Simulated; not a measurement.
# Al₂H (doublet): the correlation ladder at scale of all distances = 1.119, 6-31G

Aim: climb from Hartree-Fock through coupled cluster and multireference methods for Al₂H (doublet) at one geometry and basis, and see what each rung misses.

Method: 6-31G, core rule «outside noble gas», up to 10 orbitals frozen; program: unnamed code, Gaussian basis.

To be run: UHF; CCSD(T) on ROHF; CCSD(T) on UHF; BCCD(T) on ROHF; CISD; CCSDT(Q) on ROHF; CCSDT(Q) on UHF; CISDTQ; CCSDTQ on ROHF; CCSDTQ on UHF; CASSCF and MRCISD+Q, 3 electrons in 3 orbitals; CASSCF and NEVPT2, 3 electrons in 3 orbitals; CASSCF and MRCISD+Q, 7 electrons in 9 orbitals; CASSCF and NEVPT2, 7 electrons in 9 orbitals; Full CI.

19 further runs of the same task are left out: 1 for a known fault of the program, 1 for a mislabelled method, 14 that didn't finish, 3 set aside as unsound or not needed.

**1. The geometry**

The geometry derives from a PBE0/def2-TZVP stationary point (not a proven minimum). All distances are scaled together.

3 atoms, charge 0, spin multiplicity 2.

Atoms are counted from 1 here; the program's logs count them from 0.

Bond lengths: Al1–H3 1.812 Å.

Coordinates:

```xyz
3
Al2H
Al    0.00000    0.00000    0.39453
Al    0.00000    0.00000   -2.60097
H     0.00000    0.00000    2.20644
```

In the tables R marks a restricted open-shell determinant and U an unrestricted one; 'valence' is the active space of 7 electrons in 9 orbitals; 'pair' is the active space of 3 electrons in 3 orbitals; energies count from the table's Hartree-Fock row.

**2. UHF**

File in.yaml:

```yaml
crystal:
  periodic: [false, false, false]
  atoms:
    - {symbol: Al, position_ang: [0.000000, 0.000000, 0.394525]}
    - {symbol: Al, position_ang: [0.000000, 0.000000, -2.600969]}
    - {symbol: H, position_ang: [0.000000, 0.000000, 2.206443]}
basis:
  gaussian: {orbitals: 6-31G}
magnetization: {spin_polarized: true, initial_magnetization: 1}
hamiltonian: {xc: hf}
output: {orbitals: {seedname: orbitals}}
```

Started as:

```console
$ dft run in.yaml --threads 1 --pin off --events-out ev --progress --plain --max-ram 2393MiB
```

Log:

```text
Functional definition: HF
  name "HF"
  cite "Fock, Z. Phys. 61, 126 (1930) doi:10.1007/BF01340294"
  parent pbe
  exchange = exact_x
  correlation = 0
308 factors; integrals over basis functions are off by at most 1.4e-4 eV
mean field evaluation 1: about -13177.5340 eV, gradient 5.1e0 eV
mean field evaluation 2: about -13177.5359 eV, gradient 5.1e0 eV
mean field evaluation 4: about -13178.0982 eV, gradient 5.4e-1 eV
mean field evaluation 8: about -13178.1111 eV, gradient 4.0e-2 eV
mean field evaluation 16: about -13177.5951 eV, gradient 2.3e0 eV
mean field evaluation 32: about -13178.0820 eV, gradient 2.7e-1 eV
mean field evaluation 64: about -13178.1076 eV, gradient 1.2e-1 eV
mean field evaluation 96: about -13177.4082 eV, gradient 2.1e0 eV
mean field evaluation 128: about -13178.1112 eV, gradient 1.1e-3 eV
mean field -13178.11123734 eV, -484.2866555276 hartree, gradient 7.7e-6 eV, S^2 0.753063; 1 other end points of the search recorded, 0 dependent functions left out
reference -13178.11123734 eV, -484.2866555276 hartree; 14, 13 occupied and 14, 15 virtual orbitals, 308 factors
Total energy: -13178.11123734 eV, -484.2866555276 hartree
```

Run time: 3.3 s. Hardware: 1 thread of Intel Xeon Platinum 8488C, shared host.

From the report: ⟨S²⟩ of the determinant 0.753 (pure doublet: 0.75).

**3. CCSD(T) on ROHF**

in.yaml: that of step 2 with these lines changed.

```diff
@@ -8,4 +8,4 @@
   gaussian: {orbitals: 6-31G}
-magnetization: {spin_polarized: true, initial_magnetization: 1}
-hamiltonian: {xc: hf}
-output: {orbitals: {seedname: orbitals}}
+magnetization: {spin_polarized: false, initial_magnetization: 1}
+correlation: {method: ccsd_t, electrons: outside_noble_gas}
+output: {forces: true}
```

Same command.

Log (excerpt; [...] marks lines left out):

```text
Functional definition: HF
  name "HF"
  cite "Fock, Z. Phys. 61, 126 (1930) doi:10.1007/BF01340294"
  parent pbe
[...]
308 factors; integrals over basis functions are off by at most 1.4e-4 eV
[...]
mean field -13178.10031676 eV, -484.2862542036 hartree, gradient 8.6e-7 eV, S^2 0.750000; 7 other end points of the search recorded, 0 dependent functions left out
[...]
determinant -13178.10031676 eV, -484.2862542036 hartree, with singles and doubles -13180.44971971 eV, -484.3725931698 hartree
determinant -13176.50981234 eV, -484.2278042443 hartree, with singles and doubles -13178.94420597 eV, -484.3172665602 hartree
determinant -13176.29629300 eV, -484.2199575534 hartree, with singles and doubles -13178.87153143 eV, -484.3145958202 hartree
determinant -13175.48467671 eV, -484.1901312047 hartree, with singles and doubles -13178.49228680 eV, -484.3006588369 hartree
10 core orbitals not correlated: weight in the atoms' cores, before any rotation towards them, 1.000 or more for the frozen orbitals, at most 0.000 for the correlated occupied ones
reference -13178.10031676 eV, -484.2862542036 hartree; 4, 3 occupied and 14, 15 virtual orbitals, 308 factors
second order -1.52391408 eV of doubles, -0.00567499 eV of singles
cycle   1  -2.34844439 eV  change    9.6e-4 eV  update   2.1e-3
[...]
cycle  12  -2.34744734 eV  change   -6.5e-8 eV  update   1.8e-7
perturbative correction -0.06105988 eV, -0.0022439093 hartree
[...]
Total energy: -13180.50882398 eV, -484.3747652114 hartree
Atom 0 at     0.000000     0.000000     0.394525 Å, force     0.000000     0.000000     0.560239 eV/Å
Atom 1 at     0.000000     0.000000    -2.600969 Å, force     0.000000     0.000000     0.377266 eV/Å
Atom 2 at     0.000000     0.000000     2.206443 Å, force    -0.000000    -0.000000    -0.937505 eV/Å
Dipole moment:    -0.000000    -0.000000    -0.268845 e Å
```

Wall time 1.6 s (1 thread of Intel Xeon Platinum 8488C, shared host).

From the report: correlation -2.4085 eV; T1 0.041; largest double amplitude 0.11.

**4. CCSD(T) on UHF**

in.yaml: that of step 3 with these lines changed.

```diff
@@ -8,3 +8,3 @@
   gaussian: {orbitals: 6-31G}
-magnetization: {spin_polarized: false, initial_magnetization: 1}
+magnetization: {spin_polarized: true, initial_magnetization: 1}
 correlation: {method: ccsd_t, electrons: outside_noble_gas}
```

The command is unchanged.

Log (excerpt; [...] marks lines left out):

```text
Functional definition: HF
  name "HF"
  cite "Fock, Z. Phys. 61, 126 (1930) doi:10.1007/BF01340294"
  parent pbe
[...]
308 factors; integrals over basis functions are off by at most 1.4e-4 eV
[...]
mean field -13178.11123734 eV, -484.2866555276 hartree, gradient 1.5e-6 eV, S^2 0.753063; 18 other end points of the search recorded, 0 dependent functions left out
determinant -13178.11123734 eV, -484.2866555276 hartree, with singles and doubles -13180.44980638 eV, -484.3725963549 hartree
determinant -13176.59863532 eV, -484.2310684286 hartree, with singles and doubles -13178.94135622 eV, -484.3171618337 hartree
determinant -13176.56518334 eV, -484.2298390910 hartree, with singles and doubles -13178.72485552 eV, -484.3092055800 hartree
determinant -13176.38596504 eV, -484.2232529399 hartree, with singles and doubles -13178.69252450 eV, -484.3080174366 hartree
[...]
10 core orbitals not correlated: weight in the atoms' cores, before any rotation towards them, 1.000 or more for the frozen orbitals, at most 0.000 for the correlated occupied ones
reference -13178.11123734 eV, -484.2866555276 hartree; 4, 3 occupied and 14, 15 virtual orbitals, 308 factors
second order -1.51965115 eV of doubles, -0.00000000 eV of singles
cycle   1  -2.33763736 eV  change    9.3e-4 eV  update   2.1e-3
[...]
cycle  13  -2.33668904 eV  change   -3.2e-8 eV  update   8.2e-8
perturbative correction -0.06094628 eV, -0.0022397343 hartree
[...]
Total energy: -13180.50887266 eV, -484.3747670005 hartree
Atom 0 at     0.000000     0.000000     0.394525 Å, force    -0.000000    -0.000000     0.559768 eV/Å
Atom 1 at     0.000000     0.000000    -2.600969 Å, force    -0.000000     0.000000     0.377861 eV/Å
Atom 2 at     0.000000     0.000000     2.206443 Å, force    -0.000000    -0.000000    -0.937629 eV/Å
Dipole moment:    -0.000000    -0.000000    -0.269096 e Å
```

It took 1.9 s on 1 thread of Intel Xeon Platinum 8488C, shared host.

From the report: ⟨S²⟩ of the determinant 0.753 (pure doublet: 0.75); correlation -2.3976 eV; T1 0.039; largest double amplitude 0.11.

**5. BCCD(T) on ROHF**

in.yaml: that of step 4 with these lines changed.

```diff
@@ -8,4 +8,3 @@
   gaussian: {orbitals: 6-31G}
-magnetization: {spin_polarized: true, initial_magnetization: 1}
-correlation: {method: ccsd_t, electrons: outside_noble_gas}
-output: {forces: true}
+magnetization: {spin_polarized: false, initial_magnetization: 1}
+correlation: {method: bccd_t, electrons: outside_noble_gas}
```

The command is unchanged.

Log (excerpt; [...] marks lines left out):

```text
Functional definition: HF
  name "HF"
  cite "Fock, Z. Phys. 61, 126 (1930) doi:10.1007/BF01340294"
  parent pbe
[...]
308 factors; integrals over basis functions are off by at most 1.4e-4 eV
[...]
mean field -13178.10031676 eV, -484.2862542036 hartree, gradient 8.6e-7 eV, S^2 0.750000; 7 other end points of the search recorded, 0 dependent functions left out
[...]
determinant -13178.10031676 eV, -484.2862542036 hartree, with singles and doubles -13180.44971971 eV, -484.3725931698 hartree
determinant -13176.50981234 eV, -484.2278042443 hartree, with singles and doubles -13178.94420597 eV, -484.3172665602 hartree
determinant -13176.29629300 eV, -484.2199575534 hartree, with singles and doubles -13178.87153143 eV, -484.3145958202 hartree
determinant -13175.48467671 eV, -484.1901312047 hartree, with singles and doubles -13178.49228680 eV, -484.3006588369 hartree
10 core orbitals not correlated: weight in the atoms' cores, before any rotation towards them, 1.000 or more for the frozen orbitals, at most 0.000 for the correlated occupied ones
reference -13178.10031676 eV, -484.2862542036 hartree; 4, 3 occupied and 14, 15 virtual orbitals, 308 factors
second order -1.52391408 eV of doubles, -0.00567499 eV of singles
cycle   1  -2.34987208 eV  change   -4.7e-4 eV  update   1.6e-2
[...]
cycle  11  -2.33851863 eV  change    9.8e-8 eV  update   3.3e-6
perturbative correction -0.06855269 eV, -0.0025192648 hartree
Total energy: -13180.50738807 eV, -484.3747124429 hartree
```

It took 1.1 s on 1 thread of Intel Xeon Platinum 8488C, shared host.

From the report: correlation -2.4071 eV; largest double amplitude 0.10.

**6. CISD**

in.yaml: that of step 5 with these lines changed.

```diff
@@ -9,2 +9,2 @@
 magnetization: {spin_polarized: false, initial_magnetization: 1}
-correlation: {method: bccd_t, electrons: outside_noble_gas}
+correlation: {active_space: {ras: {orbitals: [3, 1, 14], electrons: 7, max_holes: 2, max_particles: 2}, fixed_orbitals: true}}
```

The command is unchanged.

Log:

```text
Functional definition: HF
  name "HF"
  cite "Fock, Z. Phys. 61, 126 (1930) doi:10.1007/BF01340294"
  parent pbe
  exchange = exact_x
  correlation = 0
308 factors; integrals over basis functions are off by at most 1.4e-4 eV
mean field evaluation 1: about -13177.5356 eV, gradient 7.0e0 eV
mean field evaluation 2: about -13177.5371 eV, gradient 7.0e0 eV
mean field evaluation 4: about -13178.0912 eV, gradient 7.3e-1 eV
mean field evaluation 8: about -13178.1003 eV, gradient 9.2e-3 eV
mean field evaluation 16: about -13178.1003 eV, gradient 3.0e-2 eV
mean field evaluation 32: about -13178.0891 eV, gradient 6.3e-1 eV
mean field -13178.10031676 eV, -484.2862542036 hartree, gradient 8.6e-7 eV, S^2 0.750000; 4 other end points of the search recorded, 0 dependent functions left out
reference -13178.10031676 eV, -484.2862542036 hartree; 14, 13 occupied and 14, 15 virtual orbitals, 308 factors
state -13180.29906358 eV, -484.3670566590 hartree
Total energy: -13180.29906358 eV, -484.3670566590 hartree
```

It took 0.63 s on 1 thread of Intel Xeon Platinum 8488C, shared host.

From the report: 1,630 determinants.

**7. CCSDT(Q) on ROHF**

in.yaml: that of step 6 with these lines changed.

```diff
@@ -9,2 +9,2 @@
 magnetization: {spin_polarized: false, initial_magnetization: 1}
-correlation: {active_space: {ras: {orbitals: [3, 1, 14], electrons: 7, max_holes: 2, max_particles: 2}, fixed_orbitals: true}}
+correlation: {method: ccsdt_q, electrons: outside_noble_gas}
```

The command is unchanged.

Log (excerpt; [...] marks lines left out):

```text
Functional definition: HF
  name "HF"
  cite "Fock, Z. Phys. 61, 126 (1930) doi:10.1007/BF01340294"
  parent pbe
[...]
542 factors; integrals over basis functions are off by at most 9.7e-8 eV
[...]
mean field -13178.10034479 eV, -484.2862552339 hartree, gradient 1.6e-6 eV, S^2 0.750000; 7 other end points of the search recorded, 0 dependent functions left out
[...]
determinant -13178.10034479 eV, -484.2862552339 hartree, with singles and doubles -13180.44974661 eV, -484.3725941583 hartree
determinant -13176.50983050 eV, -484.2278049118 hartree, with singles and doubles -13178.94422115 eV, -484.3172671180 hartree
determinant -13176.29629338 eV, -484.2199575672 hartree, with singles and doubles -13178.87154255 eV, -484.3145962286 hartree
determinant -13175.48470790 eV, -484.1901323511 hartree, with singles and doubles -13178.49231295 eV, -484.3006597982 hartree
10 core orbitals not correlated: weight in the atoms' cores, before any rotation towards them, 1.000 or more for the frozen orbitals, at most 0.000 for the correlated occupied ones
reference -13178.10034479 eV, -484.2862552339 hartree; 4, 3 occupied and 14, 15 virtual orbitals, 542 factors
second order -1.52393648 eV of doubles, -0.00567452 eV of singles
cycle   1  -2.01123041 eV  change   -4.8e-1 eV  update   9.4e-2
[...]
cycle  19  -2.44066398 eV  change   -5.3e-7 eV  update   4.8e-7
perturbative correction -0.00393683 eV, -0.0001446759 hartree
Total energy: -13180.54494561 eV, -484.3760926569 hartree
```

It took 3.6 s on 1 thread of Intel Xeon Platinum 8488C, shared host.

From the report: correlation -2.4446 eV; T1 0.041; largest double amplitude 0.13.

**8. CCSDT(Q) on UHF**

in.yaml: that of step 7 with these lines changed.

```diff
@@ -8,3 +8,3 @@
   gaussian: {orbitals: 6-31G}
-magnetization: {spin_polarized: false, initial_magnetization: 1}
+magnetization: {spin_polarized: true, initial_magnetization: 1}
 correlation: {method: ccsdt_q, electrons: outside_noble_gas}
```

The command is unchanged.

Log (excerpt; [...] marks lines left out):

```text
Functional definition: HF
  name "HF"
  cite "Fock, Z. Phys. 61, 126 (1930) doi:10.1007/BF01340294"
  parent pbe
[...]
542 factors; integrals over basis functions are off by at most 9.7e-8 eV
[...]
mean field -13178.11126455 eV, -484.2866565275 hartree, gradient 1.7e-6 eV, S^2 0.753063; 18 other end points of the search recorded, 0 dependent functions left out
determinant -13178.11126455 eV, -484.2866565275 hartree, with singles and doubles -13180.44983348 eV, -484.3725973507 hartree
determinant -13176.59865151 eV, -484.2310690235 hartree, with singles and doubles -13178.94137130 eV, -484.3171623878 hartree
determinant -13176.56523961 eV, -484.2298411589 hartree, with singles and doubles -13178.72491229 eV, -484.3092076660 hartree
determinant -13176.38601926 eV, -484.2232549325 hartree, with singles and doubles -13178.69258186 eV, -484.3080195446 hartree
[...]
determinant -13175.79032866 eV, -484.2013637070 hartree, with singles and doubles -13178.50247868 eV, -484.3010333816 hartree
determinant -13175.68735264 eV, -484.1975794077 hartree, with singles and doubles -13177.59386084 eV, -484.2676422920 hartree
determinant -13175.22139169 eV, -484.1804556590 hartree, with singles and doubles -13177.25862883 eV, -484.2553227428 hartree
10 core orbitals not correlated: weight in the atoms' cores, before any rotation towards them, 1.000 or more for the frozen orbitals, at most 0.000 for the correlated occupied ones
reference -13178.11126455 eV, -484.2866565275 hartree; 4, 3 occupied and 14, 15 virtual orbitals, 542 factors
second order -1.51967340 eV of doubles, -0.00000000 eV of singles
cycle   1  -1.99993160 eV  change   -4.8e-1 eV  update   9.4e-2
[...]
cycle  19  -2.42976930 eV  change   -5.1e-7 eV  update   5.0e-7
perturbative correction -0.00398804 eV, -0.0001465577 hartree
Total energy: -13180.54502188 eV, -484.3760954599 hartree
```

It took 3.8 s on 1 thread of Intel Xeon Platinum 8488C, shared host.

From the report: ⟨S²⟩ of the determinant 0.753 (pure doublet: 0.75); correlation -2.4338 eV; T1 0.040; largest double amplitude 0.13.

**9. CISDTQ**

in.yaml: that of step 8 with these lines changed.

```diff
@@ -8,3 +8,3 @@
   gaussian: {orbitals: 6-31G}
-magnetization: {spin_polarized: true, initial_magnetization: 1}
-correlation: {method: ccsdt_q, electrons: outside_noble_gas}
+magnetization: {spin_polarized: false, initial_magnetization: 1}
+correlation: {active_space: {ras: {orbitals: [3, 1, 14], electrons: 7, max_holes: 4, max_particles: 4}, fixed_orbitals: true}}
```

Launched as before.

Log:

```text
Functional definition: HF
  name "HF"
  cite "Fock, Z. Phys. 61, 126 (1930) doi:10.1007/BF01340294"
  parent pbe
  exchange = exact_x
  correlation = 0
308 factors; integrals over basis functions are off by at most 1.4e-4 eV
mean field evaluation 1: about -13177.5356 eV, gradient 7.0e0 eV
mean field evaluation 2: about -13177.5371 eV, gradient 7.0e0 eV
mean field evaluation 4: about -13178.0912 eV, gradient 7.3e-1 eV
mean field evaluation 8: about -13178.1003 eV, gradient 9.2e-3 eV
mean field evaluation 16: about -13178.1003 eV, gradient 3.0e-2 eV
mean field evaluation 32: about -13178.0891 eV, gradient 6.3e-1 eV
mean field -13178.10031676 eV, -484.2862542036 hartree, gradient 8.6e-7 eV, S^2 0.750000; 4 other end points of the search recorded, 0 dependent functions left out
reference -13178.10031676 eV, -484.2862542036 hartree; 14, 13 occupied and 14, 15 virtual orbitals, 308 factors
state -13180.53720965 eV, -484.3758083658 hartree
Total energy: -13180.53720965 eV, -484.3758083658 hartree
```

It took 4.2 s on 1 thread of Intel Xeon Platinum 8488C, shared host.

From the report: 99,011 determinants.

**10. CCSDTQ on ROHF**

in.yaml: that of step 9 with these lines changed.

```diff
@@ -9,2 +9,2 @@
 magnetization: {spin_polarized: false, initial_magnetization: 1}
-correlation: {active_space: {ras: {orbitals: [3, 1, 14], electrons: 7, max_holes: 4, max_particles: 4}, fixed_orbitals: true}}
+correlation: {method: ccsdtq, electrons: outside_noble_gas}
```

The command is unchanged.

Log (excerpt; [...] marks lines left out):

```text
Functional definition: HF
  name "HF"
  cite "Fock, Z. Phys. 61, 126 (1930) doi:10.1007/BF01340294"
  parent pbe
[...]
542 factors; integrals over basis functions are off by at most 9.7e-8 eV
[...]
mean field -13178.10034479 eV, -484.2862552339 hartree, gradient 1.6e-6 eV, S^2 0.750000; 7 other end points of the search recorded, 0 dependent functions left out
[...]
determinant -13178.10034479 eV, -484.2862552339 hartree, with singles and doubles -13180.44974661 eV, -484.3725941583 hartree
determinant -13176.50983050 eV, -484.2278049118 hartree, with singles and doubles -13178.94422115 eV, -484.3172671180 hartree
determinant -13176.29629338 eV, -484.2199575672 hartree, with singles and doubles -13178.87154255 eV, -484.3145962286 hartree
determinant -13175.48470790 eV, -484.1901323511 hartree, with singles and doubles -13178.49231295 eV, -484.3006597982 hartree
10 core orbitals not correlated: weight in the atoms' cores, before any rotation towards them, 1.000 or more for the frozen orbitals, at most 0.000 for the correlated occupied ones
reference -13178.10034479 eV, -484.2862552339 hartree; 4, 3 occupied and 14, 15 virtual orbitals, 542 factors
second order -1.52393648 eV of doubles, -0.00567452 eV of singles
cycle   1  -2.01123041 eV  change   -4.8e-1 eV  update   9.4e-2
[...]
cycle  20  -2.44591783 eV  change   -5.9e-7 eV  update   6.8e-7
Total energy: -13180.54626263 eV, -484.3761410564 hartree
```

Run time: 26 s. Hardware: 1 thread of Intel Xeon Platinum 8488C, shared host.

From the report: correlation -2.4459 eV; T1 0.041; largest double amplitude 0.13.

**11. CCSDTQ on UHF**

in.yaml: that of step 10 with these lines changed.

```diff
@@ -8,3 +8,3 @@
   gaussian: {orbitals: 6-31G}
-magnetization: {spin_polarized: false, initial_magnetization: 1}
+magnetization: {spin_polarized: true, initial_magnetization: 1}
 correlation: {method: ccsdtq, electrons: outside_noble_gas}
```

Launched as before.

Log (excerpt; [...] marks lines left out):

```text
Functional definition: HF
  name "HF"
  cite "Fock, Z. Phys. 61, 126 (1930) doi:10.1007/BF01340294"
  parent pbe
[...]
542 factors; integrals over basis functions are off by at most 9.7e-8 eV
[...]
mean field -13178.11126455 eV, -484.2866565275 hartree, gradient 1.7e-6 eV, S^2 0.753063; 18 other end points of the search recorded, 0 dependent functions left out
determinant -13178.11126455 eV, -484.2866565275 hartree, with singles and doubles -13180.44983348 eV, -484.3725973507 hartree
determinant -13176.59865151 eV, -484.2310690235 hartree, with singles and doubles -13178.94137130 eV, -484.3171623878 hartree
determinant -13176.56523961 eV, -484.2298411589 hartree, with singles and doubles -13178.72491229 eV, -484.3092076660 hartree
determinant -13176.38601926 eV, -484.2232549325 hartree, with singles and doubles -13178.69258186 eV, -484.3080195446 hartree
[...]
determinant -13176.29189485 eV, -484.2197959244 hartree, with singles and doubles -13178.80441874 eV, -484.3121294741 hartree
determinant -13175.79032866 eV, -484.2013637070 hartree, with singles and doubles -13178.50247868 eV, -484.3010333816 hartree
determinant -13175.68735264 eV, -484.1975794077 hartree, with singles and doubles -13177.59386084 eV, -484.2676422920 hartree
determinant -13175.22139169 eV, -484.1804556590 hartree, with singles and doubles -13177.25862883 eV, -484.2553227428 hartree
10 core orbitals not correlated: weight in the atoms' cores, before any rotation towards them, 1.000 or more for the frozen orbitals, at most 0.000 for the correlated occupied ones
reference -13178.11126455 eV, -484.2866565275 hartree; 4, 3 occupied and 14, 15 virtual orbitals, 542 factors
second order -1.51967340 eV of doubles, -0.00000000 eV of singles
cycle   1  -1.99993160 eV  change   -4.8e-1 eV  update   9.4e-2
[...]
cycle  20  -2.43501981 eV  change   -5.8e-7 eV  update   7.3e-7
Total energy: -13180.54628436 eV, -484.3761418550 hartree
```

Run time: 27 s. Hardware: 1 thread of Intel Xeon Platinum 8488C, shared host.

From the report: ⟨S²⟩ of the determinant 0.753 (pure doublet: 0.75); correlation -2.4350 eV; T1 0.040; largest double amplitude 0.13.

[end of part 1 of 2]
